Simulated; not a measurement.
# Cu3Pt: computed property card

Cu3Pt (Cu3Au type, Pm-3m), a = b = c = 3.630 Å, α = β = γ = 90.00°.

Space group Pm-3m (No. 221), Cu3Au type; conventional cell a = b = c = 3.6296 Å, α = β = γ = 90.00°.

Method: the unnamed program at the LDA level (PAW). The cell and atoms are relaxed at this level. Other levels are named where they apply.

### Cell and energy

- Volume per atom: 11.95 Å³
- Density: 13.39 g/cm³
- Formation energy from the elements (no fitted shifts): -12 kJ/mol of atoms

### Electronic structure

Electronic character: metallic (no gap)
Density of states at the Fermi level: 0.53 states/eV per atom (mean over ±0.08 eV)

### Mechanics

Bulk modulus (Birch–Murnaghan fit): 218 GPa
Pressure derivative B′: 5.1
Elastic constants (relaxed ions, GPa): C11 = 268, C12 = 194, C44 = 103
Mechanical stability: stable (all eigenvalues of C positive)
Hill bulk and shear moduli: 219 and 68.5 GPa
Young's modulus: 186 GPa
Poisson's ratio: 0.36
Debye temperature from the elastic constants: 331 K

### Phonons

- Highest zone-centre frequency: 248 cm⁻¹
- Zone-centre stability: no imaginary mode at Γ

Measured values beside these (the calculation is for a static lattice, so differences also hold thermal and zero-point effects unless the basis says static lattice):

| quantity | measured | LDA | basis and source |
|---|---|---|---|
| ΔH_f (eV/atom) | -0.11 | -0.13 | room temperature; 298 K; as given in Amanda Wang, Ryan Kingsbury, Matthew McDermott et al., Scientific Reports (2021), doi:10.1038/s41598-021-94550-5 |

The workflow started from a Materials Project entry (that database holds measured and hypothetical structures alike); the Crystallography Open Database files this formula in space group No. 221, but the cells were not matched. Its standing as an ambient phase is unchecked. Symmetry was held in the LDA relaxation. The run is not spin-polarised. As this level gives no gap, shear constants depend on the k-mesh and smearing (Fermi–Dirac, 0.1 eV here). As this level gives no gap, phonon frequencies hold no LO–TO term and depend on the k-mesh and smearing (Fermi–Dirac, 0.1 eV here). The references are the lowest solids computed at this level, not always the standard phases. Spin–orbit coupling is left out wherever it is not named.

Potentials: the later of the program's two PAW sets.
